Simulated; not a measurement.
We consider cubic anti-perovskite Sr₃SbN (structure not from a measured cell), described by PBEsol (plane waves, PAW).

Settings: plane-wave cutoff 520 eV, 8×8×8 k mesh, Fermi–Dirac smearing 0.01 eV, scalar-relativistic PAW data made under PBE.

Cell (relaxed with PBEsol):

```yaml
crystal:
  lattice:
    - [5.13155, 0.00000, 0.00000]
    - [0.00000, 5.13155, 0.00000]
    - [0.00000, 0.00000, 5.13155]
  atoms:
    - { symbol: Sr, position: [0.00000, 0.50000, 0.50000] }
    - { symbol: Sr, position: [0.50000, 0.00000, 0.50000] }
    - { symbol: Sr, position: [0.50000, 0.50000, 0.00000] }
    - { symbol: Sb, position: [0.00000, 0.00000, 0.00000] }
    - { symbol: N, position: [0.50000, 0.50000, 0.50000] }
```

Predict the band gap.


band gap: 0.18 eV

Measured, for comparison: band gap 1.15 eV (temperature not stated, the source names no phase, not corrected to a static lattice; as tabulated in Monga et al. (2024), arXiv:2404.16494).

Note: this cell isn't known to be the ambient phase, and symmetry holds it in the calculation.

Spin–orbit coupling is not included; it can close the smallest gap of 0.18 eV.

The computed numbers hold no vibrational or temperature effects.

The program is a code for electronic structure.
